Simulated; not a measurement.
Relaxed-ion elastic tensor of Ge (diamond, Fd-3m) in GPa (Voigt order), DFT-PBE+D3(BJ) with PAW potentials; density 5.21 g/cm³, 23.15 Å³ per atom.

```
 111  41.8  41.8   0.0   0.0   0.0
41.8   111  41.8   0.0   0.0   0.0
41.8  41.8   111   0.0   0.0   0.0
 0.0   0.0   0.0  57.6   0.0   0.0
 0.0   0.0   0.0   0.0  57.6   0.0
 0.0   0.0   0.0   0.0   0.0  57.6
```

Question: Is the crystal mechanically stable?

Answer: Yes: the smallest eigenvalue of C is 57.6 GPa.

Question: Work out the Voigt, Reuss and Hill averages.

Answer: K_V = 64.7, K_R = 64.7, K_H = 64.7; G_V = 48.3, G_R = 45.4, G_H = 46.8 GPa.

Question: Give Young's modulus, Poisson's ratio, Pugh's ratio and the universal anisotropy index.

Answer: E = 9KG/(3K + G) = 113 GPa; ν = 0.21; K/G = 1.38 (brittle by the Pugh limit of 1.75); A_U = 5G_V/G_R + K_V/K_R − 6 = 0.32.

Question: Estimate the sound speeds and the Debye temperature.

Answer: v_l = √((K + 4G/3)/ρ) = 4940 m/s, v_t = √(G/ρ) = 3000 m/s, mean 3310 m/s; Θ = (h/k)(3n/4πV)^(1/3) v_m = 346 K.

Question: Give the Zener ratio and Young's modulus along [100], [110] and [111].

Answer: A = 2C44/(C11 − C12) = 1.67; 1/E = S11 − 2(S11 − S12 − S44/2)Γ with Γ = 0, 1/4, 1/3 gives 87.7, 118, 133 GPa.

Question: Solve the Christoffel equation for the three sound speeds along [100], [110], [111].

Answer: Eigenvalues of C_ijkl n_j n_l equal ρv². In km/s, slowest first: [100] 3.32, 3.32, 4.61; [110] 2.57, 3.32, 5.07; [111] 2.84, 2.84, 5.21.

The PBE+D3(BJ) relaxation kept the symmetry of its start. The measured gap is 0.79 eV (static lattice; measured zero-point renormalisation of 52 meV added back; as given in Anna Miglio, Véronique Brousseau-Couture, Emile Godbout et al., npj Computational Materials (2020), arXiv:2011.12765), which this level misses. As this level gives no gap, shear constants depend on the k-mesh and smearing (Fermi–Dirac, 0.1 eV here).

Potentials: the later of the program's two PAW sets.
